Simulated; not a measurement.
Q: Nb (bcc (W type), space group No. 229) is relaxed with r²SCAN+D4 in a plane-wave PAW code. What lattice parameters of the conventional cell result?

A: a = 3.297 Å.

Measured, for comparison: a (Å) 3.294 [static lattice; 0 K; as given in Daniel Mejia-Rodriguez, S. B. Trickey, Physical review. B. (2018), arXiv:1807.09216] against 3.297. The calculation is for a static lattice.

Space group Im-3m (bcc (W type)). Symmetry was held in the r²SCAN+D4 relaxation. The run is not spin-polarised. The pairwise dispersion correction was not fitted to metals.

Potentials: the earlier of the program's two PAW sets. The files were generated under PBE; for other functionals the program regenerates the frozen cores, and for LDA and PBEsol the local potential too.
